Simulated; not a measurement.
**C₃H₅NO: one molecule under many settings**

How do the results and run time of C₃H₅NO respond when the settings are drawn wide?

Method: the settings change from run to run; program: unnamed code, Gaussian basis.

## Step 1: The relaxed structure

The structure was relaxed beforehand with PBE0-D4 in a triple-zeta def2 set.

SMILES `COC1=NC1`, 10 atoms, charge 0, spin multiplicity 1.

Atoms are counted from 1 here; the program's logs count them from 0.

Bond lengths: C1–O2 1.433 Å, C1–H6 1.087 Å, C1–H7 1.091 Å, C1–H8 1.091 Å, O2–C3 1.306 Å, C3–N4 1.249 Å, C3–C5 1.422 Å, N4–C5 1.557 Å, C5–H9 1.087 Å, C5–H10 1.087 Å. Angles: O2–C1–H6 106.1°, O2–C1–H7 110.1°, O2–C1–H8 110.1°, H6–C1–H7 110.5°, H6–C1–H8 110.5°, H7–C1–H8 109.5°, C1–O2–C3 113.3°, O2–C3–N4 141.9°, O2–C3–C5 147.1°, N4–C3–C5 71.0°, C3–N4–C5 59.7°, C3–C5–N4 49.3°, C3–C5–H9 120.8°, C3–C5–H10 120.8°, N4–C5–H9 116.4°, N4–C5–H10 116.4°, H9–C5–H10 115.7°.

## Step 2: B97/cc-pVTZ-DK

Contents of in.yaml:

```yaml
crystal:
  periodic: [false, false, false]
  atoms:
    - {symbol: C, position_ang: [-1.384991, -1.047185, -0.212443]}
    - {symbol: O, position_ang: [-0.912652, 0.207974, 0.293805]}
    - {symbol: C, position_ang: [0.368472, 0.388572, 0.115193]}
    - {symbol: N, position_ang: [1.381815, -0.164034, -0.360977]}
    - {symbol: C, position_ang: [1.490454, 1.244254, 0.294444]}
    - {symbol: H, position_ang: [-2.451842, -1.072052, -0.006350]}
    - {symbol: H, position_ang: [-1.201169, -1.111804, -1.286214]}
    - {symbol: H, position_ang: [-0.878303, -1.870529, 0.293848]}
    - {symbol: H, position_ang: [2.004744, 1.294312, 1.251199]}
    - {symbol: H, position_ang: [1.666573, 2.079293, -0.379404]}
basis:
  gaussian: {orbitals: cc-pVTZ-DK}
hamiltonian: {xc: {name: B97}}
```

Command:

```console
$ dft run in.yaml --threads 2 --pin off --events-out ev --progress --plain --max-ram 4352MiB
```

What it wrote:

```text
Functional definition: B97
  name "B97"
  cite "Becke, J. Chem. Phys. 107, 8554 (1997) doi:10.1063/1.475007"
  parameter cx = 0.1943
  parameter cx0 = 0.8094
  parameter cx1 = 0.5073
  parameter cx2 = 0.7481
  parameter css0 = 0.1737
  parameter css1 = 2.3487
  parameter css2 = -2.4868
  parameter cos0 = 0.9454
  parameter cos1 = 0.7471
  parameter cos2 = -4.5961
  exchange = spin_sum(e_x_unif_s*poly(b97_u_x, cx0, cx1, cx2)) + cx*exact_x
  correlation = spin_sum(e_c_pw_same_spin*poly(b97_u_same, css0, css1, css2))
      + integral(e_c_pw_opposite_spin*poly(b97_u_opposite, cos0, cos1, cos2))
1140 factors; their error is unknown
mean field evaluation 1: about -6724.2925 eV, gradient 5.5e1 eV
mean field evaluation 2: about -6721.0195 eV, gradient 6.7e1 eV
mean field evaluation 4: about -6730.6526 eV, gradient 3.8e0 eV
mean field evaluation 8: about -6730.6605 eV, gradient 4.2e-1 eV
mean field evaluation 16: about -6730.6608 eV, gradient 5.9e-5 eV
mean field -6730.66075429 eV, -247.3472205143 hartree, gradient 5.9e-5 eV, S^2 0.000000; 0 other end points of the search recorded, 0 dependent functions left out
reference -6730.66077727 eV, -247.3472213589 hartree; 19, 19 occupied and 201, 201 virtual orbitals, 1140 factors
Total energy: -6730.66077727 eV, -247.3472213589 hartree
Relativity: scalar
```

It took 6.5 s on 2 threads of Arm Neoverse V1, shared host; peak memory 0.39 GiB.

## Step 3: wB97X/def2-SVPD

Options: coordinates scaled by 0.92, a point charge of 1.00 e beside it, relativity set to none, the search for lower states set to full.

Contents of in.yaml:

```yaml
crystal:
  periodic: [false, false, false]
  atoms:
    - {symbol: C, position_ang: [-1.274192, -0.963410, -0.195447]}
    - {symbol: O, position_ang: [-0.839640, 0.191336, 0.270300]}
    - {symbol: C, position_ang: [0.338994, 0.357487, 0.105978]}
    - {symbol: N, position_ang: [1.271270, -0.150912, -0.332099]}
    - {symbol: C, position_ang: [1.371218, 1.144713, 0.270888]}
    - {symbol: H, position_ang: [-2.255694, -0.986288, -0.005842]}
    - {symbol: H, position_ang: [-1.105075, -1.022860, -1.183317]}
    - {symbol: H, position_ang: [-0.808039, -1.720887, 0.270340]}
    - {symbol: H, position_ang: [1.844364, 1.190767, 1.151103]}
    - {symbol: H, position_ang: [1.533247, 1.912950, -0.349052]}
basis:
  gaussian: {orbitals: def2-SVPD, point_charges: [{charge: 1.00, position_ang: [4.902, 0.004, -0.027]}]}
hamiltonian: {xc: {name: wB97X}, pseudopotentials: {relativity: none}}
scf: {lower_state_search: full}
```

Same command.

What it wrote, cut to the lines that bear on the results:

```text
Functional definition: wB97X
  name "wB97X"
  cite "Chai & Head-Gordon, J. Chem. Phys. 128, 084106 (2008) doi:10.1063/1.2834918"
  cite "Becke, J. Chem. Phys. 107, 8554 (1997) doi:10.1063/1.475007"
[...]
  # The coefficients of nought are those of the uniform gas.
[...]
      + exact_x_lr(omega)
[...]
      + integral(e_c_pw_opposite_spin*poly(b97_u_opposite, 1, cos1, cos2, cos3, cos4))
1187 factors; their error is unknown
452 factors; integrals over basis functions are off by at most 6.3e-6 eV
[...]
mean field -6718.58974851 eV, -246.9036192339 hartree, gradient 3.2e-5 eV, S^2 0.000000; 0 other end points of the search recorded, 0 dependent functions left out
reference -6718.58971636 eV, -246.9036180526 hartree; 19, 19 occupied and 124, 124 virtual orbitals, 1187 factors
Total energy: -6718.58971636 eV, -246.9036180526 hartree
```

It took 7 s on 2 threads of Arm Neoverse V1, shared host; peak memory 0.3 GiB.

## Step 4: B2PLYP/6-31++G**

Options: atoms shaken by 0.03 Å, finite nuclei, a point charge of 2.00 e beside it.

Contents of in.yaml:

```yaml
crystal:
  periodic: [false, false, false]
  atoms:
    - {symbol: C, position_ang: [-1.390284, -1.069240, -0.198030]}
    - {symbol: O, position_ang: [-0.949214, 0.154682, 0.351920]}
    - {symbol: C, position_ang: [0.354172, 0.350218, 0.129574]}
    - {symbol: N, position_ang: [1.363544, -0.137977, -0.340007]}
    - {symbol: C, position_ang: [1.464508, 1.242881, 0.269870]}
    - {symbol: H, position_ang: [-2.447218, -1.067377, -0.012714]}
    - {symbol: H, position_ang: [-1.220793, -1.108941, -1.222642]}
    - {symbol: H, position_ang: [-0.871680, -1.816435, 0.287223]}
    - {symbol: H, position_ang: [1.988721, 1.301873, 1.238458]}
    - {symbol: H, position_ang: [1.630562, 2.122783, -0.401018]}
basis:
  gaussian: {orbitals: "6-31++G**", nuclear_model: gaussian, point_charges: [{charge: 2.00, position_ang: [6.808, -0.066, -0.131]}]}
hamiltonian: {xc: {name: B2PLYP}}
output: {forces: true}
```

Same command.

What it wrote, cut to the lines that bear on the results:

```text
Functional definition: B2PLYP
  name "B2PLYP"
  cite "Grimme, J. Chem. Phys. 124, 034108 (2006) doi:10.1063/1.2148954"
  cite "Becke, Phys. Rev. A 38, 3098 (1988) doi:10.1103/PhysRevA.38.3098"
  cite "Lee, Yang & Parr, Phys. Rev. B 37, 785 (1988) doi:10.1103/PhysRevB.37.785"
[...]
1130 factors; integrals over basis functions are off by at most 1.3e-3 eV
[...]
mean field -6714.05079736 eV, -246.7368158560 hartree, gradient 3.9e-6 eV, S^2 0.000000; 0 other end points of the search recorded, 0 dependent functions left out
5 core orbitals not correlated: weight in the atoms' cores, before any rotation towards them, 1.000 or more for the frozen orbitals, at most 0.000 for the correlated occupied ones
reference -6714.05100057 eV, -246.7368233239 hartree; 14, 14 occupied and 106, 106 virtual orbitals, 1130 factors
second order -25.34751835 eV of doubles, -0.00000000 eV of singles
[...]
Atom 0 at    -1.390284    -1.069240    -0.198030 Å, force    -1.620372     0.707200     0.442851 eV/Å
Atom 1 at    -0.949214     0.154682     0.351920 Å, force     2.022101     1.557762    -0.064522 eV/Å
Atom 2 at     0.354172     0.350218     0.129574 Å, force    -4.242109     2.179646     1.906233 eV/Å
Atom 3 at     1.363544    -0.137977    -0.340007 Å, force     3.425116    -2.896900    -2.199678 eV/Å
Atom 4 at     1.464508     1.242881     0.269870 Å, force     0.456454     1.749334     0.600133 eV/Å
Atom 5 at    -2.447218    -1.067377    -0.012714 Å, force    -0.450073    -0.392640     0.182539 eV/Å
Atom 6 at    -1.220793    -1.108941    -1.222642 Å, force     0.389341     0.000552    -2.026510 eV/Å
Atom 7 at    -0.871680    -1.816435     0.287223 Å, force     0.779172    -2.114914     1.041179 eV/Å
Atom 8 at     1.988721     1.301873     1.238458 Å, force    -0.258392     0.084657    -0.336613 eV/Å
Atom 9 at     1.630562     2.122783    -0.401018 Å, force    -0.310578    -0.843180     0.486626 eV/Å
Dipole moment:    -0.701943    -0.062548     0.044515 e Å
```

Run time: 9 s. Hardware: 2 threads of Arm Neoverse V1, shared host; peak memory 0.46 GiB.

Largest force 5.136 eV/Å, dipole 3.39 D.

## Step 5: revPBE/6-31G

Options: atoms shaken by 0.15 Å, D3(BJ) with three-body dispersion.

Contents of in.yaml:

```yaml
crystal:
  periodic: [false, false, false]
  atoms:
    - {symbol: C, position_ang: [-1.365354, -0.795266, -0.241153]}
    - {symbol: O, position_ang: [-0.978726, 0.378409, 0.288172]}
    - {symbol: C, position_ang: [0.487834, 0.200309, -0.228020]}
    - {symbol: N, position_ang: [1.390849, -0.236919, 0.025184]}
    - {symbol: C, position_ang: [1.503383, 1.111464, 0.238409]}
    - {symbol: H, position_ang: [-2.383520, -1.112483, -0.053645]}
    - {symbol: H, position_ang: [-1.172422, -0.859410, -1.115562]}
    - {symbol: H, position_ang: [-0.914554, -1.825234, 0.284254]}
    - {symbol: H, position_ang: [2.165148, 1.652217, 1.162765]}
    - {symbol: H, position_ang: [1.620326, 2.035622, -0.388547]}
basis:
  gaussian: {orbitals: 6-31G}
hamiltonian: {xc: {name: revPBE}, dispersion: d3bjatm}
output: {forces: true}
```

The command is unchanged.

What it wrote, cut to the lines that bear on the results:

```text
Functional definition: revPBE
  name "revPBE"
  cite "Zhang & Yang, Phys. Rev. Lett. 80, 890 (1998) doi:10.1103/PhysRevLett.80.890"
  cite "Perdew, Burke & Ernzerhof, Phys. Rev. Lett. 77, 3865 (1996) doi:10.1103/PhysRevLett.77.3865"
[...]
748 factors; integrals over basis functions are off by at most 2.1e-4 eV
[...]
mean field -6713.27110531 eV, -246.7081627015 hartree, gradient 5.1e-5 eV, S^2 0.000000; 0 other end points of the search recorded, 0 dependent functions left out
[...]
reference -6713.27113056 eV, -246.7081636295 hartree; 19, 19 occupied and 36, 36 virtual orbitals, 748 factors
Total energy: -6713.71561188 eV, -246.7244980168 hartree
Atom 0 at    -1.365354    -0.795266    -0.241153 Å, force    -4.867061    -6.941332    10.854843 eV/Å
Atom 1 at    -0.978726     0.378409     0.288172 Å, force     3.349786     1.424352     0.154283 eV/Å
Atom 2 at     0.487834     0.200309    -0.228020 Å, force   -32.564782    18.975222    -4.170599 eV/Å
Atom 3 at     1.390849    -0.236919     0.025184 Å, force    30.836779   -21.441021     6.364753 eV/Å
Atom 4 at     1.503383     1.111464     0.238409 Å, force     3.954841    10.509909     1.970463 eV/Å
Atom 5 at    -2.383520    -1.112483    -0.053645 Å, force    -1.124553     0.830974    -0.045020 eV/Å
Atom 6 at    -1.172422    -0.859410    -1.115562 Å, force     2.184526    -1.185017   -12.112091 eV/Å
Atom 7 at    -0.914554    -1.825234     0.284254 Å, force    -0.004417     2.096004    -0.815686 eV/Å
Atom 8 at     2.165148     1.652217     1.162765 Å, force    -2.453628    -2.678680    -0.937074 eV/Å
Atom 9 at     1.620326     2.035622    -0.388547 Å, force     0.688508    -1.590411    -1.263872 eV/Å
Dipole moment:    -0.042901    -0.021915    -0.210313 e Å
```

Wall time 1.1 s (2 threads of Arm Neoverse V1, shared host).

Largest force 38.094 eV/Å, dipole 1.04 D.

(Continued in part 2 of 2.)
